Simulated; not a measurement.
Results of r²SCAN0 (plane waves, PAW) for rock-salt RbF.

Settings: plane-wave cutoff 520 eV, 8×8×8 k mesh, Fermi–Dirac smearing 0.01 eV, scalar-relativistic PAW data made under PBE.

Energies at three volumes about the minimum:

```
V (Å³/atom)  E − E_lowest (meV/atom)
-----------  -----------------------
21.541                          1.43
22.175                          0.00
22.645                          1.20
```

Fit a parabola by hand: where is the minimum, what lattice constant follows, and what is the bulk modulus?

Slopes: (0.00 − 1.43)/(22.175 − 21.541) = -2.256 and (1.20 − 0.00)/(22.645 − 22.175) = 2.553 meV/Å³. Curvature E″ = 2 × (2.553 − (-2.256))/(22.645 − 21.541) = 8.712 meV/Å⁶. From the middle of the first interval, the slope vanishes at V0 = 21.8580 − (-2.256)/8.712 = 22.117 Å³/atom. B = V0 E″ = 22.117 × 8.712 meV/Å³ × 0.1602 GPa per meV/Å³ = 30.9 GPa. With 8 atoms in the cube, a = (8 × 22.117)^(1/3) = 5.614 Å. The full Birch–Murnaghan fit to all volumes gives V0 = 22.103 Å³/atom and B0 = 31.3 GPa.

Measured, for comparison: bulk modulus 30.1 GPa (4 K, zero-point motion not removed; as tabulated in Doll and Stoll (1998), arXiv:cond-mat/9801031). Computed (rounded) less measured: bulk modulus +4 %.
